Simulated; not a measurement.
**CHAlO (triplet): correlated methods under varied settings**

What do other methods and options give for CHAlO (triplet) at this geometry, and how long do they take?

Method: the settings change from run to run; program: unnamed code, Gaussian basis.

24 further runs of the same task are left out: 5 that didn't finish, 19 set aside as unsound or not needed. Runs told in other sessions of the task aren't counted.

## 1. The system

The geometry is a PBE0/def2-TZVP stationary point (not a proven minimum).

4 atoms, charge 0, spin multiplicity 3.

Atoms are counted from 1 here; the program's logs count them from 0.

Bond lengths: Al1–C2 1.933 Å, C2–O3 1.306 Å, O3–H4 0.968 Å. Angles: Al1–C2–O3 167.9°, C2–O3–H4 112.4°.

## 2. MP2 on ROHF/STO-3G

in.yaml reads:

```yaml
crystal:
  periodic: [false, false, false]
  atoms:
    - {symbol: Al, position_ang: [0.000001, -0.162615, 2.220099]}
    - {symbol: C, position_ang: [-0.000032, -0.075678, 0.288964]}
    - {symbol: O, position_ang: [0.000003, -0.291771, -0.998684]}
    - {symbol: H, position_ang: [0.000028, 0.530064, -1.510380]}
basis:
  gaussian: {orbitals: STO-3G}
magnetization: {spin_polarized: false, initial_magnetization: 2}
correlation: {method: mp2, electrons: valence}
output: {forces: true}
```

Command:

```console
dft run in.yaml --threads 1 --pin off --events-out ev --progress --plain --max-ram 2393MiB
```

The program printed:

```text
Functional definition: HF
  name "HF"
  cite "Fock, Z. Phys. 61, 126 (1930) doi:10.1007/BF01340294"
  parent pbe
  exchange = exact_x
  correlation = 0
247 factors; integrals over basis functions are off by at most 5.1e-5 eV
mean field evaluation 1: about -9541.0938 eV, gradient 1.4e1 eV
mean field evaluation 2: about -9541.1895 eV, gradient 1.4e1 eV
mean field evaluation 4: about -9542.3883 eV, gradient 2.1e0 eV
mean field evaluation 8: about -9542.4196 eV, gradient 9.3e-4 eV
mean field -9542.41959574 eV, -350.6774520593 hartree, gradient 2.5e-6 eV, S^2 2.000000; 0 other end points of the search recorded, 0 dependent functions left out
mean field evaluation 16: about -9542.6438 eV, gradient 7.0e-1 eV
7 core orbitals not correlated: weight in the atoms' cores, before any rotation towards them, 1.000 or more for the frozen orbitals, at most 0.000 for the correlated occupied ones
reference -9542.41959574 eV, -350.6774520593 hartree; 8, 6 occupied and 5, 7 virtual orbitals, 247 factors
second order -2.19428502 eV of doubles, -0.11827803 eV of singles
the calculation of the forces begins
mean field evaluation 32: about -9542.4196 eV, gradient 2.5e-6 eV
Total energy: -9544.73215880 eV, -350.7624371842 hartree
Atom 0 at     0.000001    -0.162615     2.220099 Å, force    -0.000006    -0.012045    -1.051019 eV/Å
Atom 1 at    -0.000032    -0.075678     0.288964 Å, force    -0.000141     1.262144     5.967342 eV/Å
Atom 2 at     0.000003    -0.291771    -0.998684 Å, force     0.000084    -3.845169    -3.827045 eV/Å
Atom 3 at     0.000028     0.530064    -1.510380 Å, force     0.000063     2.595071    -1.089278 eV/Å
Dipole moment:     0.000015     0.225803     0.240047 e Å
```

Wall time 0.12 s (1 thread of AMD EPYC 9R45, shared host).

## 3. MP2 on UHF/cc-pVDZ

in.yaml, as its differences from that of step 2:

```diff
@@ -8,5 +8,5 @@
 basis:
-  gaussian: {orbitals: STO-3G}
-magnetization: {spin_polarized: false, initial_magnetization: 2}
-correlation: {method: mp2, electrons: valence}
-output: {forces: true}
+  gaussian: {orbitals: cc-pVDZ, point_charges: [{charge: 1.00, position_ang: [3.426, 0.263, -0.846]}]}
+magnetization: {spin_polarized: true, initial_magnetization: 2}
+correlation: {method: mp2, electrons: outside_noble_gas}
+scf: {lower_state_search: off}
```

Launched as before.

The program printed (excerpt; [...] marks lines left out):

```text
Functional definition: HF
  name "HF"
  cite "Fock, Z. Phys. 61, 126 (1930) doi:10.1007/BF01340294"
  parent pbe
[...]
488 factors; integrals over basis functions are off by at most 1.1e-3 eV
[...]
mean field -9663.90023764 eV, -355.1417833063 hartree, gradient 2.5e-6 eV, S^2 2.099841; 0 other end points of the search recorded, 0 dependent functions left out
7 core orbitals not correlated: weight in the atoms' cores, before any rotation towards them, 1.000 or more for the frozen orbitals, at most 0.000 for the correlated occupied ones
reference -9663.90023764 eV, -355.1417833063 hartree; 8, 6 occupied and 36, 38 virtual orbitals, 488 factors
second order -8.57352918 eV of doubles, -0.00000000 eV of singles
Total energy: -9672.47376682 eV, -355.4568546925 hartree
Checks for a lower state left out: stability, starts, cluster_reference, orbital_swaps, neighbouring_geometries, increment
```

Wall time 0.15 s (1 thread of AMD EPYC 9R45, shared host).

From the report: ⟨S²⟩ of the determinant 2.100 (pure triplet: 2.00).

## 4. HF (UHF)/cc-pVDZ

in.yaml, as its differences from that of step 3:

```diff
@@ -8,5 +8,5 @@
 basis:
-  gaussian: {orbitals: cc-pVDZ, point_charges: [{charge: 1.00, position_ang: [3.426, 0.263, -0.846]}]}
+  gaussian: {orbitals: cc-pVDZ}
 magnetization: {spin_polarized: true, initial_magnetization: 2}
-correlation: {method: mp2, electrons: outside_noble_gas}
-scf: {lower_state_search: off}
+hamiltonian: {xc: hf}
+output: {forces: true, orbitals: {seedname: orbitals}}
```

The command is unchanged.

The program printed (excerpt; [...] marks lines left out):

```text
Functional definition: HF
  name "HF"
  cite "Fock, Z. Phys. 61, 126 (1930) doi:10.1007/BF01340294"
  parent pbe
[...]
488 factors; integrals over basis functions are off by at most 1.1e-3 eV
[...]
mean field -9663.78525523 eV, -355.1375577808 hartree, gradient 2.3e-6 eV, S^2 2.083869; 2 other end points of the search recorded, 0 dependent functions left out
[...]
reference -9663.78525523 eV, -355.1375577808 hartree; 15, 13 occupied and 36, 38 virtual orbitals, 488 factors
Total energy: -9663.78525523 eV, -355.1375577808 hartree
Atom 0 at     0.000001    -0.162615     2.220099 Å, force     0.000001    -0.038851     0.077959 eV/Å
Atom 1 at    -0.000032    -0.075678     0.288964 Å, force    -0.000016     0.290871     0.487334 eV/Å
Atom 2 at     0.000003    -0.291771    -0.998684 Å, force     0.000046     0.517214    -1.207419 eV/Å
Atom 3 at     0.000028     0.530064    -1.510380 Å, force    -0.000032    -0.769234     0.642126 eV/Å
Dipole moment:     0.000013     0.295114    -0.335288 e Å
```

Run time: 0.51 s. Hardware: 1 thread of AMD EPYC 9R45, shared host.

From the report: ⟨S²⟩ of the determinant 2.084 (pure triplet: 2.00).

## 5. CCSD on ROHF/cc-pVDZ

in.yaml, as its differences from that of step 4:

```diff
@@ -9,4 +9,5 @@
   gaussian: {orbitals: cc-pVDZ}
-magnetization: {spin_polarized: true, initial_magnetization: 2}
-hamiltonian: {xc: hf}
-output: {forces: true, orbitals: {seedname: orbitals}}
+magnetization: {spin_polarized: false, initial_magnetization: 2}
+correlation: {method: ccsd, electrons: outside_noble_gas}
+scf: {lower_state_search: light}
+output: {forces: true}
```

Launched as before.

The program printed (excerpt; [...] marks lines left out):

```text
Functional definition: HF
  name "HF"
  cite "Fock, Z. Phys. 61, 126 (1930) doi:10.1007/BF01340294"
  parent pbe
[...]
488 factors; integrals over basis functions are off by at most 1.1e-3 eV
[...]
mean field -9663.57481259 eV, -355.1298241564 hartree, gradient 3.2e-6 eV, S^2 2.000000; 7 other end points of the search recorded, 0 dependent functions left out
[...]
determinant -9663.57481259 eV, -355.1298241564 hartree, with singles and doubles -9673.29638927 eV, -355.4870855098 hartree
determinant -9661.54548122 eV, -355.0552476040 hartree, with singles and doubles -9671.67630150 eV, -355.4275483827 hartree
determinant -9661.54363021 eV, -355.0551795807 hartree, with singles and doubles -9671.76030879 eV, -355.4306355934 hartree
determinant -9660.90162177 eV, -355.0315862057 hartree, with singles and doubles -9671.09262068 eV, -355.4060985080 hartree
[...]
7 core orbitals not correlated: weight in the atoms' cores, before any rotation towards them, 1.000 or more for the frozen orbitals, at most 0.000 for the correlated occupied ones
reference -9663.57481259 eV, -355.1298241564 hartree; 8, 6 occupied and 36, 38 virtual orbitals, 488 factors
second order -8.78050679 eV of doubles, -0.10419589 eV of singles
cycle   1  -9.72210806 eV  change   -5.3e-4 eV  update   2.3e-3
[...]
cycle  12  -9.72350499 eV  change    1.7e-6 eV  update   1.3e-6
[...]
Total energy: -9673.29831758 eV, -355.4871563738 hartree
Atom 0 at     0.000001    -0.162615     2.220099 Å, force    -0.000009     0.002727     0.389591 eV/Å
Atom 1 at    -0.000032    -0.075678     0.288964 Å, force     0.000006     0.259223     0.550851 eV/Å
Atom 2 at     0.000003    -0.291771    -0.998684 Å, force     0.000007    -0.500096    -1.002925 eV/Å
Atom 3 at     0.000028     0.530064    -1.510380 Å, force    -0.000004     0.238147     0.062484 eV/Å
Dipole moment:     0.000015     0.267977    -0.473880 e Å
```

Run time: 3.1 s. Hardware: 1 thread of AMD EPYC 9R45, shared host.

From the report: correlation -9.7235 eV; T1 0.029; largest double amplitude 0.09.

## 6. BCCD(T) on UHF/cc-pVDZ

in.yaml, as its differences from that of step 5:

```diff
@@ -9,5 +9,4 @@
   gaussian: {orbitals: cc-pVDZ}
-magnetization: {spin_polarized: false, initial_magnetization: 2}
-correlation: {method: ccsd, electrons: outside_noble_gas}
-scf: {lower_state_search: light}
-output: {forces: true}
+magnetization: {spin_polarized: true, initial_magnetization: 2}
+correlation: {method: bccd_t, electrons: outside_noble_gas}
+accuracy: high
```

Launched as before.

The program printed (excerpt; [...] marks lines left out):

```text
Functional definition: HF
  name "HF"
  cite "Fock, Z. Phys. 61, 126 (1930) doi:10.1007/BF01340294"
  parent pbe
[...]
1043 factors; integrals over basis functions are off by at most 3.3e-9 eV
[...]
mean field -9663.78533558 eV, -355.1375607337 hartree, gradient 2.6e-8 eV, S^2 2.083872; 13 other end points of the search recorded, 0 dependent functions left out
determinant -9663.78533558 eV, -355.1375607337 hartree, with singles and doubles -9673.29749397 eV, -355.4871261069 hartree
determinant -9661.42073513 eV, -355.0506632699 hartree, with singles and doubles -9671.29456414 eV, -355.4135197933 hartree
determinant -9661.39252913 eV, -355.0496267183 hartree, with singles and doubles -9671.55366224 eV, -355.4230414727 hartree
determinant -9661.26217760 eV, -355.0448363881 hartree, with singles and doubles -9670.97386758 eV, -355.4017344121 hartree
determinant -9661.03724342 eV, -355.0365702093 hartree, with singles and doubles -9671.09017896 eV, -355.4060087764 hartree
determinant -9660.87636135 eV, -355.0306579024 hartree, with singles and doubles -9669.75620720 eV, -355.3569862184 hartree
determinant -9660.49219311 eV, -355.0165399800 hartree, with singles and doubles -9670.01412656 eV, -355.3664645800 hartree
7 core orbitals not correlated: weight in the atoms' cores, before any rotation towards them, 1.000 or more for the frozen orbitals, at most 0.000 for the correlated occupied ones
reference -9663.78533558 eV, -355.1375607337 hartree; 8, 6 occupied and 36, 38 virtual orbitals, 1043 factors
second order -8.61666976 eV of doubles, -0.00000000 eV of singles
cycle   1  -9.48894240 eV  change    2.3e-2 eV  update   1.6e-2
[...]
cycle  31  -9.48622942 eV  change   4.2e-11 eV  update   1.1e-9
perturbative correction -0.32108117 eV, -0.0117995153 hartree
Total energy: -9673.59264617 eV, -355.4979727502 hartree
```

It took 5.5 s on 1 thread of AMD EPYC 9R45, shared host; peak memory 0.3 GiB.

From the report: ⟨S²⟩ of the determinant 2.084 (pure triplet: 2.00); correlation -9.8073 eV; largest double amplitude 0.09.

## 7. CCSD on UHF/cc-pVDZ

in.yaml, as its differences from that of step 6:

```diff
@@ -10,3 +10,3 @@
 magnetization: {spin_polarized: true, initial_magnetization: 2}
-correlation: {method: bccd_t, electrons: outside_noble_gas}
-accuracy: high
+correlation: {method: ccsd, electrons: outside_noble_gas, diis_vectors: 4}
+scf: {lower_state_search: off}
```

Launched as before.

The program printed (excerpt; [...] marks lines left out):

```text
Functional definition: HF
  name "HF"
  cite "Fock, Z. Phys. 61, 126 (1930) doi:10.1007/BF01340294"
  parent pbe
[...]
488 factors; integrals over basis functions are off by at most 1.1e-3 eV
[...]
mean field -9663.78525523 eV, -355.1375577808 hartree, gradient 2.5e-6 eV, S^2 2.083869; 0 other end points of the search recorded, 0 dependent functions left out
7 core orbitals not correlated: weight in the atoms' cores, before any rotation towards them, 1.000 or more for the frozen orbitals, at most 0.000 for the correlated occupied ones
reference -9663.78525523 eV, -355.1375577808 hartree; 8, 6 occupied and 36, 38 virtual orbitals, 488 factors
second order -8.61663933 eV of doubles, -0.00000000 eV of singles
cycle   1  -9.03375793 eV  change   -4.2e-1 eV  update   1.0e-1
[...]
cycle  17  -9.51706970 eV  change    5.1e-6 eV  update   1.2e-5
Total energy: -9673.30232493 eV, -355.4873036413 hartree
Checks for a lower state left out: stability, starts, cluster_reference, orbital_swaps, neighbouring_geometries, increment
```

Run time: 0.63 s. Hardware: 1 thread of AMD EPYC 9R45, shared host.

From the report: ⟨S²⟩ of the determinant 2.084 (pure triplet: 2.00); correlation -9.5171 eV; T1 0.034; largest double amplitude 0.09.

## 8. HF (ROHF)/def2-SVP

in.yaml reads:

```yaml
crystal:
  periodic: [false, false, false]
  atoms:
    - {symbol: Al, position_ang: [0.000001, -0.162615, 2.220099]}
    - {symbol: C, position_ang: [-0.000032, -0.075678, 0.288964]}
    - {symbol: O, position_ang: [0.000003, -0.291771, -0.998684]}
    - {symbol: H, position_ang: [0.000028, 0.530064, -1.510380]}
basis:
  gaussian: {orbitals: def2-SVP}
magnetization: {spin_polarized: false, initial_magnetization: 2}
hamiltonian: {xc: hf}
output: {orbitals: {seedname: orbitals}}
```

Launched as before.

The program printed:

```text
Functional definition: HF
  name "HF"
  cite "Fock, Z. Phys. 61, 126 (1930) doi:10.1007/BF01340294"
  parent pbe
  exchange = exact_x
  correlation = 0
485 factors; integrals over basis functions are off by at most 1.2e-3 eV
mean field evaluation 1: about -9657.2547 eV, gradient 2.0e1 eV
mean field evaluation 2: about -9657.2591 eV, gradient 2.0e1 eV
mean field evaluation 4: about -9658.6427 eV, gradient 4.0e0 eV
mean field evaluation 8: about -9658.7134 eV, gradient 2.0e-1 eV
mean field evaluation 16: about -9655.9946 eV, gradient 1.1e1 eV
mean field evaluation 32: about -9656.0565 eV, gradient 7.7e-1 eV
mean field -9658.71397281 eV, -354.9511915894 hartree, gradient 1.2e-5 eV, S^2 2.000000; 0 other end points of the search recorded, 0 dependent functions left out
reference -9658.71397281 eV, -354.9511915894 hartree; 15, 13 occupied and 36, 38 virtual orbitals, 485 factors
Total energy: -9658.71397281 eV, -354.9511915894 hartree
```

Wall time 0.18 s (1 thread of AMD EPYC 9R45, shared host).

## 9. CCSD(T)/cc-pVDZ

in.yaml, as its differences from that of step 8:

```diff
@@ -8,5 +8,5 @@
 basis:
-  gaussian: {orbitals: def2-SVP}
+  gaussian: {orbitals: cc-pVDZ}
 magnetization: {spin_polarized: false, initial_magnetization: 2}
-hamiltonian: {xc: hf}
-output: {orbitals: {seedname: orbitals}}
+hamiltonian: {xc: {name: PBE}}
+correlation: {method: ccsd_t, electrons: outside_noble_gas, diis_vectors: 1}
```

Launched as before.

The program printed (excerpt; [...] marks lines left out):

```text
Functional definition: PBE
  name "PBE"
  cite "Perdew, Burke & Ernzerhof, Phys. Rev. Lett. 77, 3865 (1996) doi:10.1103/PhysRevLett.77.3865"
  parent pbe
[...]
488 factors; integrals over basis functions are off by at most 1.1e-3 eV
[...]
mean field -9686.43093669 eV, -355.9697712246 hartree, gradient 2.4e-6 eV, S^2 2.000000; 2 other end points of the search recorded, 0 dependent functions left out
[...]
7 core orbitals not correlated: weight in the atoms' cores, before any rotation towards them, 1.000 or more for the frozen orbitals, at most 0.000 for the correlated occupied ones
reference -9662.76857984 eV, -355.1001956492 hartree; 8, 6 occupied and 36, 38 virtual orbitals, 488 factors
second order -9.55043496 eV of doubles, -0.56664951 eV of singles
cycle   1  -9.90299785 eV  change    2.1e-1 eV  update   1.1e-1
[...]
cycle  25  -10.37212725 eV  change    9.4e-6 eV  update   1.7e-5
perturbative correction -0.35615951 eV, -0.0130886204 hartree
Total energy: -9673.49686659 eV, -355.4944529154 hartree
```

Run time: 1.9 s. Hardware: 1 thread of AMD EPYC 9R45, shared host.

From the report: correlation -10.7283 eV; T1 0.029; largest double amplitude 0.09. The orbitals are Kohn-Sham ones, so correlation energy and T1 don't compare with those on Hartree-Fock orbitals.

## 10. BCCD on ROHF/cc-pVDZ

in.yaml, as its differences from that of step 9:

```diff
@@ -10,3 +10,2 @@
 magnetization: {spin_polarized: false, initial_magnetization: 2}
-hamiltonian: {xc: {name: PBE}}
-correlation: {method: ccsd_t, electrons: outside_noble_gas, diis_vectors: 1}
+correlation: {method: bccd, electrons: outside_noble_gas}
```

Launched as before.

The program printed (excerpt; [...] marks lines left out):

```text
Functional definition: HF
  name "HF"
  cite "Fock, Z. Phys. 61, 126 (1930) doi:10.1007/BF01340294"
  parent pbe
[...]
488 factors; integrals over basis functions are off by at most 1.1e-3 eV
[...]
mean field -9663.57481259 eV, -355.1298241564 hartree, gradient 3.2e-6 eV, S^2 2.000000; 7 other end points of the search recorded, 0 dependent functions left out
[...]
determinant -9663.57481259 eV, -355.1298241564 hartree, with singles and doubles -9673.29638927 eV, -355.4870855098 hartree
determinant -9661.54548122 eV, -355.0552476040 hartree, with singles and doubles -9671.67630150 eV, -355.4275483827 hartree
determinant -9661.54363021 eV, -355.0551795807 hartree, with singles and doubles -9671.76030879 eV, -355.4306355934 hartree
determinant -9660.90162177 eV, -355.0315862057 hartree, with singles and doubles -9671.09262068 eV, -355.4060985080 hartree
determinant -9660.23914805 eV, -355.0072407454 hartree, with singles and doubles -9670.01051150 eV, -355.3663317290 hartree
7 core orbitals not correlated: weight in the atoms' cores, before any rotation towards them, 1.000 or more for the frozen orbitals, at most 0.000 for the correlated occupied ones
reference -9663.57481259 eV, -355.1298241564 hartree; 8, 6 occupied and 36, 38 virtual orbitals, 488 factors
second order -8.78050679 eV of doubles, -0.10419589 eV of singles
cycle   1  -9.69681849 eV  change    2.5e-2 eV  update   1.3e-2
[...]
cycle  12  -9.69606942 eV  change   -1.5e-6 eV  update   1.2e-5
Total energy: -9673.27088201 eV, -355.4861481355 hartree
```

It took 2.2 s on 1 thread of AMD EPYC 9R45, shared host.

From the report: correlation -9.6961 eV; largest double amplitude 0.09.

## 11. The runs in one table

Where basis and cores are those of an earlier UCCSDT(Q)/cc-pVDZ run (-9673.6527 eV), and the records show the same count of frozen orbitals and kind of state, the miss against it is given; a blank cell means that this couldn't be shown.

| level | correlated | functions | energy (eV) | from UCCSDT(Q) (meV) | time |
| --- | --- | --- | --- | --- | --- |
| MP2 on ROHF/STO-3G | valence | 20 | -9544.7322 |  | 0.12 s |
| MP2 on UHF/cc-pVDZ (beside a point charge) | outside noble gas | 51 | -9672.4738 |  | 0.15 s |
| HF (UHF)/cc-pVDZ |  | 51 | -9663.7853 | 9867.5 | 0.51 s |
| CCSD on ROHF/cc-pVDZ | outside noble gas | 51 | -9673.2983 | 354.4 | 3.1 s |
| BCCD(T) on UHF/cc-pVDZ | outside noble gas | 51 | -9673.5926 | 60.1 | 5.5 s |
| CCSD on UHF/cc-pVDZ | outside noble gas | 51 | -9673.3023 | 350.4 | 0.63 s |
| HF (ROHF)/def2-SVP |  | 51 | -9658.7140 |  | 0.18 s |
| CCSD(T)/cc-pVDZ (on PBE orbitals) | outside noble gas | 51 | -9673.4969 | 155.9 | 1.9 s |
| BCCD on ROHF/cc-pVDZ | outside noble gas | 51 | -9673.2709 | 381.9 | 2.2 s |

## 12. Outcome

| quantity | value |
| --- | --- |
| runs | 9 |
| quickest | MP2 on ROHF/STO-3G, 0.12 s |
| slowest | BCCD(T) on UHF/cc-pVDZ, 5.5 s |

Total energies in different bases, with other cores or another treatment of relativity can't be set against each other. BCCD(T) on UHF/cc-pVDZ took 46 times as long as MP2 on ROHF/STO-3G; the jobs differ in more than the method. Among the correlated runs with a miss given, it spans +60 to +382 meV. Hartree-Fock, CASSCF and CASCI lack dynamic correlation by design. Cores frozen from Kohn-Sham orbitals shift the total energy.
